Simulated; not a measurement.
# AlN2 (quartet): B3LYP, wB97M-V, B2PLYP, RPA-PBE over vertical spin and charge gaps and displaced geometries, cc-pVDZ, part 2 of 3

Gaussian basis; cc-pVDZ, all electrons in the functionals, frozen cores in the correlation of double hybrids and RPA.

**14. wB97M-V, displaced geometry v1**

The input, in.yaml:

```yaml
crystal:
  periodic: [false, false, false]
  atoms:
    - {symbol: N, position_ang: [-0.015433, -0.009008, 1.816940]}
    - {symbol: Al, position_ang: [-0.016266, -0.025151, 0.010487]}
    - {symbol: N, position_ang: [0.031698, 0.034159, -1.827427]}
basis:
  gaussian: {orbitals: cc-pVDZ}
magnetization: {spin_polarized: true, initial_magnetization: 3}
hamiltonian: {xc: {name: wB97M-V}}
output: {orbitals: {seedname: orbitals}}
```

Run with:

```
> dft run in.yaml --threads 1 --pin off --events-out ev --progress --plain --max-ram 2393MiB
```

Output, cut to the lines that bear on the results:

```text
Functional definition: wB97M-V
  name "wB97M-V"
  cite "Mardirossian & Head-Gordon, J. Chem. Phys. 144, 214110 (2016) doi:10.1063/1.4952647"
  cite "Becke, J. Chem. Phys. 107, 8554 (1997) doi:10.1063/1.475007"
  cite "Vydrov & Van Voorhis, J. Chem. Phys. 133, 244103 (2010) doi:10.1063/1.3521275"
  # Of w^i u^j: cxij and so on, Table III.
[...]
  gx(w, u) = 1 - cx + cx01*u + cx10*w
[...]
454 factors; integrals over basis functions are off by at most 3.2e-4 eV
126 factors; integrals over basis functions are off by at most 1.8e-5 eV
[...]
mean field -9568.78404565 eV, -351.6463277229 hartree, gradient 6.5e-6 eV, S^2 3.890724; 6 other end points of the search recorded, 0 dependent functions left out
reference -9568.78408402 eV, -351.6463291330 hartree; 15, 12 occupied and 31, 34 virtual orbitals, 454 factors
Total energy: -9568.78408402 eV, -351.6463291330 hartree
```

It took 30 s on 1 thread of Intel Xeon 6975P-C, shared host.

From the report: ⟨S²⟩ of the determinant 3.891 (pure quartet: 3.75).

From charge 0, quartet: +0.003 eV.

**15. wB97M-V, displaced geometry v2**

The input, in.yaml:

```yaml
crystal:
  periodic: [false, false, false]
  atoms:
    - {symbol: N, position_ang: [0.084376, 0.005225, 1.790298]}
    - {symbol: Al, position_ang: [-0.080498, 0.013599, 0.006591]}
    - {symbol: N, position_ang: [-0.003878, -0.018825, -1.796889]}
basis:
  gaussian: {orbitals: cc-pVDZ}
magnetization: {spin_polarized: true, initial_magnetization: 3}
hamiltonian: {xc: {name: wB97M-V}}
output: {forces: true, orbitals: {seedname: orbitals}}
```

The command is unchanged.

Output:

```text
Functional definition: wB97M-V
  name "wB97M-V"
  cite "Mardirossian & Head-Gordon, J. Chem. Phys. 144, 214110 (2016) doi:10.1063/1.4952647"
  cite "Becke, J. Chem. Phys. 107, 8554 (1997) doi:10.1063/1.475007"
  cite "Vydrov & Van Voorhis, J. Chem. Phys. 133, 244103 (2010) doi:10.1063/1.3521275"
  # Of w^i u^j: cxij and so on, Table III.
  parameter omega = 0.3/bohr
  parameter cx = 0.15
  parameter cx01 = 1.007
  parameter cx10 = 0.259
  parameter css00 = 0.443
  parameter css04 = -1.437
  parameter css10 = -4.535
  parameter css20 = -3.390
  parameter css43 = 4.278
  parameter cos00 = 1.000
  parameter cos10 = 1.358
  parameter cos20 = 2.924
  parameter cos21 = -8.812
  parameter cos60 = -1.390
  parameter cos61 = 9.142
  parameter b = 6.0
  parameter c = 0.01
  gx(w, u) = 1 - cx + cx01*u + cx10*w
  gss(w, u) = css00 + css04*u^4 + css10*w + css20*w^2 + css43*w^4*u^3
  gos(w, u) = cos00 + cos10*w + (cos20 + cos21*u)*w^2 + (cos60 + cos61*u)*w^6
  exchange = spin_sum(e_x_unif_sr(omega)*gx(b97_w, b97_u_x)) + cx*exact_x_sr(omega) + exact_x_lr(omega)
  correlation = spin_sum(e_c_pw_mod_same_spin*gss(b97_w, b97_u_same))
      + integral(e_c_pw_mod_opposite_spin*gos(b97_w_opposite, b97_u_opposite)) + vv10(b, c)
454 factors; integrals over basis functions are off by at most 3.3e-4 eV
126 factors; integrals over basis functions are off by at most 1.8e-5 eV
mean field evaluation 1: about -9565.2408 eV, gradient 2.4e1 eV
mean field evaluation 2: about -9565.4206 eV, gradient 2.5e1 eV
mean field evaluation 4: about -9568.6902 eV, gradient 2.0e0 eV
mean field evaluation 8: about -9568.7783 eV, gradient 5.0e-2 eV
mean field evaluation 16: about -9568.7784 eV, gradient 4.1e-3 eV
mean field evaluation 32: about -9568.7788 eV, gradient 1.7e-1 eV
mean field evaluation 64: about -9568.7851 eV, gradient 5.9e-9 eV
mean field -9568.78510130 eV, -351.6463665172 hartree, gradient 1.8e-9 eV, S^2 3.896476; 6 other end points of the search recorded, 0 dependent functions left out
the calculation of the forces begins
reference -9568.78514003 eV, -351.6463679405 hartree; 15, 12 occupied and 31, 34 virtual orbitals, 454 factors
Total energy: -9568.78514003 eV, -351.6463679405 hartree
Atom 0 at     0.084376     0.005225     1.790298 Å, force    -0.014208     0.004206     0.167751 eV/Å
Atom 1 at    -0.080498     0.013599     0.006591 Å, force     0.035194    -0.005589     0.030030 eV/Å
Atom 2 at    -0.003878    -0.018825    -1.796889 Å, force    -0.020986     0.001383    -0.197781 eV/Å
Dipole moment:    -0.054263     0.008481    -0.058908 e Å
```

It took 24 s on 1 thread of Intel Xeon 6975P-C, shared host.

From the report: ⟨S²⟩ of the determinant 3.896 (pure quartet: 3.75).

From charge 0, quartet: +0.002 eV.

**16. B2PLYP, charge 0, quartet**

The input, in.yaml:

```yaml
crystal:
  periodic: [false, false, false]
  atoms:
    - {symbol: N, position_ang: [0.000000, 0.000000, 1.795300]}
    - {symbol: Al, position_ang: [0.000000, 0.000000, 0.000000]}
    - {symbol: N, position_ang: [0.000000, 0.000000, -1.795300]}
basis:
  gaussian: {orbitals: cc-pVDZ}
magnetization: {spin_polarized: true, initial_magnetization: 3}
hamiltonian: {xc: {name: B2PLYP}}
correlation: {electrons: outside_noble_gas}
```

Same command.

Output, cut to the lines that bear on the results:

```text
Functional definition: B2PLYP
  name "B2PLYP"
  cite "Grimme, J. Chem. Phys. 124, 034108 (2006) doi:10.1063/1.2148954"
  cite "Becke, Phys. Rev. A 38, 3098 (1988) doi:10.1103/PhysRevA.38.3098"
  cite "Lee, Yang & Parr, Phys. Rev. B 37, 785 (1988) doi:10.1103/PhysRevB.37.785"
[...]
454 factors; integrals over basis functions are off by at most 3.3e-4 eV
[...]
mean field -9561.51678812 eV, -351.3792609347 hartree, gradient 1.7e-6 eV, S^2 4.011281; 6 other end points of the search recorded, 0 dependent functions left out
7 core orbitals not correlated: weight in the atoms' cores, before any rotation towards them, 1.000 or more for the frozen orbitals, at most 0.000 for the correlated occupied ones
reference -9561.51691569 eV, -351.3792656227 hartree; 8, 5 occupied and 31, 34 virtual orbitals, 454 factors
second order -9.92414158 eV of doubles, -0.00000000 eV of singles
Total energy: -9564.19643392 eV, -351.4777361013 hartree
```

Run time: 2 s. Hardware: 1 thread of Intel Xeon 6975P-C, shared host.

From the report: ⟨S²⟩ of the determinant 4.011 (pure quartet: 3.75).

**17. B2PLYP, charge 0, doublet**

in.yaml: that of step 16 with these lines changed.

```diff
@@ -8,3 +8,3 @@
   gaussian: {orbitals: cc-pVDZ}
-magnetization: {spin_polarized: true, initial_magnetization: 3}
+magnetization: {spin_polarized: true, initial_magnetization: 1}
 hamiltonian: {xc: {name: B2PLYP}}
```

Launched as before.

Output, cut to the lines that bear on the results:

```text
Functional definition: B2PLYP
  name "B2PLYP"
  cite "Grimme, J. Chem. Phys. 124, 034108 (2006) doi:10.1063/1.2148954"
  cite "Becke, Phys. Rev. A 38, 3098 (1988) doi:10.1103/PhysRevA.38.3098"
  cite "Lee, Yang & Parr, Phys. Rev. B 37, 785 (1988) doi:10.1103/PhysRevB.37.785"
[...]
454 factors; integrals over basis functions are off by at most 3.3e-4 eV
[...]
mean field -9561.21479175 eV, -351.3681627728 hartree, gradient 2.6e-6 eV, S^2 1.765920; 11 other end points of the search recorded, 0 dependent functions left out
7 core orbitals not correlated: weight in the atoms' cores, before any rotation towards them, 1.000 or more for the frozen orbitals, at most 0.000 for the correlated occupied ones
reference -9561.21491581 eV, -351.3681673316 hartree; 7, 6 occupied and 32, 33 virtual orbitals, 454 factors
second order -10.65214978 eV of doubles, -0.00000000 eV of singles
Total energy: -9564.09099625 eV, -351.4738613383 hartree
```

Wall time 6 s (1 thread of Intel Xeon 6975P-C, shared host).

From the report: ⟨S²⟩ of the determinant 1.766 (pure doublet: 0.75). The determinant of B2PLYP (⟨S²⟩ 1.77) is far from a pure spin state, so its energy mixes those of several spin states; that is harmless only where they are near-degenerate.

From charge 0, quartet: +0.105 eV.

**18. B2PLYP, charge 0, sextet**

in.yaml: that of step 17 with these lines changed.

```diff
@@ -8,3 +8,3 @@
   gaussian: {orbitals: cc-pVDZ}
-magnetization: {spin_polarized: true, initial_magnetization: 1}
+magnetization: {spin_polarized: true, initial_magnetization: 5}
 hamiltonian: {xc: {name: B2PLYP}}
```

Same command.

Output, cut to the lines that bear on the results:

```text
Functional definition: B2PLYP
  name "B2PLYP"
  cite "Grimme, J. Chem. Phys. 124, 034108 (2006) doi:10.1063/1.2148954"
  cite "Becke, Phys. Rev. A 38, 3098 (1988) doi:10.1103/PhysRevA.38.3098"
  cite "Lee, Yang & Parr, Phys. Rev. B 37, 785 (1988) doi:10.1103/PhysRevB.37.785"
[...]
454 factors; integrals over basis functions are off by at most 3.3e-4 eV
[...]
mean field -9560.03011231 eV, -351.3246266064 hartree, gradient 9.6e-7 eV, S^2 8.762735; 6 other end points of the search recorded, 0 dependent functions left out
7 core orbitals not correlated: weight in the atoms' cores, before any rotation towards them, 1.000 or more for the frozen orbitals, at most 0.000 for the correlated occupied ones
reference -9560.03024098 eV, -351.3246313349 hartree; 9, 4 occupied and 30, 35 virtual orbitals, 454 factors
second order -7.95924435 eV of doubles, -0.00000000 eV of singles
Total energy: -9562.17923696 eV, -351.4036054803 hartree
```

It took 1.5 s on 1 thread of Intel Xeon 6975P-C, shared host.

From the report: ⟨S²⟩ of the determinant 8.763 (pure sextet: 8.75).

From charge 0, quartet: +2.017 eV.

**19. B2PLYP, charge 1, triplet**

in.yaml: that of step 18 with these lines changed.

```diff
@@ -8,3 +8,4 @@
   gaussian: {orbitals: cc-pVDZ}
-magnetization: {spin_polarized: true, initial_magnetization: 5}
+total_charge: 1
+magnetization: {spin_polarized: true, initial_magnetization: 2}
 hamiltonian: {xc: {name: B2PLYP}}
```

The command is unchanged.

Output, cut to the lines that bear on the results:

```text
Functional definition: B2PLYP
  name "B2PLYP"
  cite "Grimme, J. Chem. Phys. 124, 034108 (2006) doi:10.1063/1.2148954"
  cite "Becke, Phys. Rev. A 38, 3098 (1988) doi:10.1103/PhysRevA.38.3098"
  cite "Lee, Yang & Parr, Phys. Rev. B 37, 785 (1988) doi:10.1103/PhysRevB.37.785"
[...]
454 factors; integrals over basis functions are off by at most 3.3e-4 eV
[...]
mean field -9553.01562169 eV, -351.0668488306 hartree, gradient 4.7e-6 eV, S^2 3.009388; 10 other end points of the search recorded, 0 dependent functions left out
7 core orbitals not correlated: weight in the atoms' cores, before any rotation towards them, 1.000 or more for the frozen orbitals, at most 0.000 for the correlated occupied ones
reference -9553.01574706 eV, -351.0668534377 hartree; 7, 5 occupied and 32, 34 virtual orbitals, 454 factors
second order -7.81996427 eV of doubles, -0.00000000 eV of singles
Total energy: -9555.12713741 eV, -351.1444456021 hartree
```

Wall time 3.9 s (1 thread of Intel Xeon 6975P-C, shared host).

From the report: ⟨S²⟩ of the determinant 3.009 (pure triplet: 2.00). The determinant of B2PLYP (⟨S²⟩ 3.01) is far from a pure spin state, so its energy mixes those of several spin states; that is harmless only where they are near-degenerate.

From charge 0, quartet: +9.069 eV.

**20. B2PLYP, charge 1, quintet**

in.yaml: that of step 19 with these lines changed.

```diff
@@ -9,3 +9,3 @@
 total_charge: 1
-magnetization: {spin_polarized: true, initial_magnetization: 2}
+magnetization: {spin_polarized: true, initial_magnetization: 4}
 hamiltonian: {xc: {name: B2PLYP}}
```

Same command.

Output, cut to the lines that bear on the results:

```text
Functional definition: B2PLYP
  name "B2PLYP"
  cite "Grimme, J. Chem. Phys. 124, 034108 (2006) doi:10.1063/1.2148954"
  cite "Becke, Phys. Rev. A 38, 3098 (1988) doi:10.1103/PhysRevA.38.3098"
  cite "Lee, Yang & Parr, Phys. Rev. B 37, 785 (1988) doi:10.1103/PhysRevB.37.785"
[...]
454 factors; integrals over basis functions are off by at most 3.3e-4 eV
[...]
mean field -9553.57069130 eV, -351.0872472623 hartree, gradient 4.9e-6 eV, S^2 6.010891; 2 other end points of the search recorded, 0 dependent functions left out
7 core orbitals not correlated: weight in the atoms' cores, before any rotation towards them, 1.000 or more for the frozen orbitals, at most 0.000 for the correlated occupied ones
reference -9553.57081736 eV, -351.0872518953 hartree; 8, 4 occupied and 31, 35 virtual orbitals, 454 factors
second order -7.77524611 eV of doubles, -0.00000000 eV of singles
Total energy: -9555.67013382 eV, -351.1644003519 hartree
```

It took 0.99 s on 1 thread of Intel Xeon 6975P-C, shared host.

From the report: ⟨S²⟩ of the determinant 6.011 (pure quintet: 6.00).

From charge 0, quartet: +8.526 eV.

**21. B2PLYP, displaced geometry v1**

The input, in.yaml:

```yaml
crystal:
  periodic: [false, false, false]
  atoms:
    - {symbol: N, position_ang: [-0.015433, -0.009008, 1.816940]}
    - {symbol: Al, position_ang: [-0.016266, -0.025151, 0.010487]}
    - {symbol: N, position_ang: [0.031698, 0.034159, -1.827427]}
basis:
  gaussian: {orbitals: cc-pVDZ}
magnetization: {spin_polarized: true, initial_magnetization: 3}
hamiltonian: {xc: {name: B2PLYP}}
correlation: {electrons: outside_noble_gas}
```

The command is unchanged.

Output, cut to the lines that bear on the results:

```text
Functional definition: B2PLYP
  name "B2PLYP"
  cite "Grimme, J. Chem. Phys. 124, 034108 (2006) doi:10.1063/1.2148954"
  cite "Becke, Phys. Rev. A 38, 3098 (1988) doi:10.1103/PhysRevA.38.3098"
  cite "Lee, Yang & Parr, Phys. Rev. B 37, 785 (1988) doi:10.1103/PhysRevB.37.785"
[...]
454 factors; integrals over basis functions are off by at most 3.2e-4 eV
[...]
mean field -9561.52454407 eV, -351.3795459606 hartree, gradient 1.6e-6 eV, S^2 4.037584; 8 other end points of the search recorded, 0 dependent functions left out
7 core orbitals not correlated: weight in the atoms' cores, before any rotation towards them, 1.000 or more for the frozen orbitals, at most 0.000 for the correlated occupied ones
reference -9561.52467198 eV, -351.3795506609 hartree; 8, 5 occupied and 31, 34 virtual orbitals, 454 factors
second order -9.90629397 eV of doubles, -0.00000000 eV of singles
Total energy: -9564.19937135 eV, -351.4778440499 hartree
```

It took 8.5 s on 1 thread of Intel Xeon 6975P-C, shared host.

From the report: ⟨S²⟩ of the determinant 4.038 (pure quartet: 3.75).

From charge 0, quartet: -0.003 eV.

**22. B2PLYP, displaced geometry v2**

The input, in.yaml:

```yaml
crystal:
  periodic: [false, false, false]
  atoms:
    - {symbol: N, position_ang: [0.084376, 0.005225, 1.790298]}
    - {symbol: Al, position_ang: [-0.080498, 0.013599, 0.006591]}
    - {symbol: N, position_ang: [-0.003878, -0.018825, -1.796889]}
basis:
  gaussian: {orbitals: cc-pVDZ}
magnetization: {spin_polarized: true, initial_magnetization: 3}
hamiltonian: {xc: {name: B2PLYP}}
correlation: {electrons: outside_noble_gas}
```

The command is unchanged.

Output, cut to the lines that bear on the results:

```text
Functional definition: B2PLYP
  name "B2PLYP"
  cite "Grimme, J. Chem. Phys. 124, 034108 (2006) doi:10.1063/1.2148954"
  cite "Becke, Phys. Rev. A 38, 3098 (1988) doi:10.1103/PhysRevA.38.3098"
  cite "Lee, Yang & Parr, Phys. Rev. B 37, 785 (1988) doi:10.1103/PhysRevB.37.785"
[...]
454 factors; integrals over basis functions are off by at most 3.3e-4 eV
[...]
mean field -9561.53486937 eV, -351.3799254084 hartree, gradient 1.9e-6 eV, S^2 4.050168; 9 other end points of the search recorded, 0 dependent functions left out
7 core orbitals not correlated: weight in the atoms' cores, before any rotation towards them, 1.000 or more for the frozen orbitals, at most 0.000 for the correlated occupied ones
reference -9561.53499746 eV, -351.3799301156 hartree; 8, 5 occupied and 31, 34 virtual orbitals, 454 factors
second order -9.72507574 eV of doubles, -0.00000000 eV of singles
Total energy: -9564.16076791 eV, -351.4764253998 hartree
```

It took 6.5 s on 1 thread of Intel Xeon 6975P-C, shared host.

From the report: ⟨S²⟩ of the determinant 4.050 (pure quartet: 3.75).

From charge 0, quartet: +0.036 eV.

**23. RPA-PBE, charge 0, quartet**

The input, in.yaml:

```yaml
crystal:
  periodic: [false, false, false]
  atoms:
    - {symbol: N, position_ang: [0.000000, 0.000000, 1.795300]}
    - {symbol: Al, position_ang: [0.000000, 0.000000, 0.000000]}
    - {symbol: N, position_ang: [0.000000, 0.000000, -1.795300]}
basis:
  gaussian: {orbitals: cc-pVDZ}
magnetization: {spin_polarized: true, initial_magnetization: 3}
hamiltonian: {xc: {name: PBE}}
correlation: {method: rpa, electrons: outside_noble_gas}
```

The command is unchanged.

Output, cut to the lines that bear on the results:

```text
Functional definition: PBE
  name "PBE"
  cite "Perdew, Burke & Ernzerhof, Phys. Rev. Lett. 77, 3865 (1996) doi:10.1103/PhysRevLett.77.3865"
  parent pbe
[...]
454 factors; integrals over basis functions are off by at most 3.3e-4 eV
[...]
mean field -9563.28900082 eV, -351.4443885501 hartree, gradient 7.1e-6 eV, S^2 3.793595; 13 other end points of the search recorded, 0 dependent functions left out
7 core orbitals not correlated: weight in the atoms' cores, before any rotation towards them, 1.000 or more for the frozen orbitals, at most 0.000 for the correlated occupied ones
reference -9539.90505335 eV, -350.5850443307 hartree; 8, 5 occupied and 31, 34 virtual orbitals, 454 factors
Total energy: -9554.81940008 eV, -351.1331364639 hartree
```

It took 3.6 s on 1 thread of Intel Xeon 6975P-C, shared host.

From the report: ⟨S²⟩ of the determinant 3.794 (pure quartet: 3.75).

**24. RPA-PBE, charge 0, doublet**

in.yaml: that of step 23 with these lines changed.

```diff
@@ -8,3 +8,3 @@
   gaussian: {orbitals: cc-pVDZ}
-magnetization: {spin_polarized: true, initial_magnetization: 3}
+magnetization: {spin_polarized: true, initial_magnetization: 1}
 hamiltonian: {xc: {name: PBE}}
```

The command is unchanged.

Output, cut to the lines that bear on the results:

```text
Functional definition: PBE
  name "PBE"
  cite "Perdew, Burke & Ernzerhof, Phys. Rev. Lett. 77, 3865 (1996) doi:10.1103/PhysRevLett.77.3865"
  parent pbe
[...]
454 factors; integrals over basis functions are off by at most 3.3e-4 eV
[...]
mean field -9563.12252860 eV, -351.4382708089 hartree, gradient 3.9e-6 eV, S^2 1.706879; 28 other end points of the search recorded, 0 dependent functions left out
7 core orbitals not correlated: weight in the atoms' cores, before any rotation towards them, 1.000 or more for the frozen orbitals, at most 0.000 for the correlated occupied ones
reference -9539.28077640 eV, -350.5621025759 hartree; 7, 6 occupied and 32, 33 virtual orbitals, 454 factors
Total energy: -9554.64514092 eV, -351.1267325579 hartree
```

Wall time 11 s (1 thread of Intel Xeon 6975P-C, shared host).

From the report: ⟨S²⟩ of the determinant 1.707 (pure doublet: 0.75). The determinant of RPA-PBE (⟨S²⟩ 1.71) is far from a pure spin state, so its energy mixes those of several spin states; that is harmless only where they are near-degenerate.

From charge 0, quartet: +0.174 eV.

**25. RPA-PBE, charge 0, sextet**

in.yaml: that of step 24 with these lines changed.

```diff
@@ -8,3 +8,3 @@
   gaussian: {orbitals: cc-pVDZ}
-magnetization: {spin_polarized: true, initial_magnetization: 1}
+magnetization: {spin_polarized: true, initial_magnetization: 5}
 hamiltonian: {xc: {name: PBE}}
```

The command is unchanged.

Output, cut to the lines that bear on the results:

```text
Functional definition: PBE
  name "PBE"
  cite "Perdew, Burke & Ernzerhof, Phys. Rev. Lett. 77, 3865 (1996) doi:10.1103/PhysRevLett.77.3865"
  parent pbe
[...]
454 factors; integrals over basis functions are off by at most 3.3e-4 eV
[...]
mean field -9560.80106732 eV, -351.3529586802 hartree, gradient 7.2e-6 eV, S^2 8.755017; 11 other end points of the search recorded, 0 dependent functions left out
7 core orbitals not correlated: weight in the atoms' cores, before any rotation towards them, 1.000 or more for the frozen orbitals, at most 0.000 for the correlated occupied ones
reference -9540.32093568 eV, -350.6003277244 hartree; 9, 4 occupied and 30, 35 virtual orbitals, 454 factors
Total energy: -9552.69004298 eV, -351.0548840335 hartree
```

It took 3.3 s on 1 thread of Intel Xeon 6975P-C, shared host.

From the report: ⟨S²⟩ of the determinant 8.755 (pure sextet: 8.75).

From charge 0, quartet: +2.129 eV.

**26. RPA-PBE, charge 1, triplet**

in.yaml: that of step 25 with these lines changed.

```diff
@@ -8,3 +8,4 @@
   gaussian: {orbitals: cc-pVDZ}
-magnetization: {spin_polarized: true, initial_magnetization: 5}
+total_charge: 1
+magnetization: {spin_polarized: true, initial_magnetization: 2}
 hamiltonian: {xc: {name: PBE}}
```

The command is unchanged.

Output, cut to the lines that bear on the results:

```text
Functional definition: PBE
  name "PBE"
  cite "Perdew, Burke & Ernzerhof, Phys. Rev. Lett. 77, 3865 (1996) doi:10.1103/PhysRevLett.77.3865"
  parent pbe
[...]
454 factors; integrals over basis functions are off by at most 3.3e-4 eV
[...]
mean field -9553.68900940 eV, -351.0915953724 hartree, gradient 9.2e-6 eV, S^2 2.971710; 14 other end points of the search recorded, 0 dependent functions left out
7 core orbitals not correlated: weight in the atoms' cores, before any rotation towards them, 1.000 or more for the frozen orbitals, at most 0.000 for the correlated occupied ones
reference -9533.14716368 eV, -350.3366964661 hartree; 7, 5 occupied and 32, 34 virtual orbitals, 454 factors
Total energy: -9545.46166407 eV, -350.7892460081 hartree
```

Run time: 6.5 s. Hardware: 1 thread of Intel Xeon 6975P-C, shared host.

From the report: ⟨S²⟩ of the determinant 2.972 (pure triplet: 2.00). The determinant of RPA-PBE (⟨S²⟩ 2.97) is far from a pure spin state, so its energy mixes those of several spin states; that is harmless only where they are near-degenerate.

From charge 0, quartet: +9.358 eV.

[end of part 2 of 3]
